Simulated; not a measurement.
Results of r²SCAN-D4 (PAW) for 1T (CdI2-type) PtSe₂.

Run with plane-wave cutoff 500 eV, 12×12×8 k mesh (along the axes of the cell as run), Fermi–Dirac smearing 0.05 eV, scalar-relativistic PAW data made under PBE.

Computed at the level's own relaxed cell.

Question: Predict the equilibrium volume per atom, lattice parameter a and c axis length.

Answer: 
- equilibrium volume per atom: 21.53 Å³/atom
- lattice parameter a: 3.726 Å
- c axis length: 5.373 Å

On this k mesh the filled and empty bands lie about 0.1 eV apart, a gap small enough for the smearing to leave partial occupations.

Measured, for comparison: lattice constant a 3.727 Å (temperature not stated, not corrected to a static lattice; as tabulated in Björkman (2014), arXiv:1406.2436); lattice parameter c 5.074 Å (temperature not stated, zero-point anharmonic expansion removed (computed with revB86b-DF2); no thermal correction; as tabulated in Björkman (2014), arXiv:1406.2436). Computed (rounded) less measured: lattice constant a 0.0 %, lattice parameter c +5.9 %.

Spin–orbit coupling is not included.

Computed values are for the static lattice.

The result took very roughly 120 core-seconds.
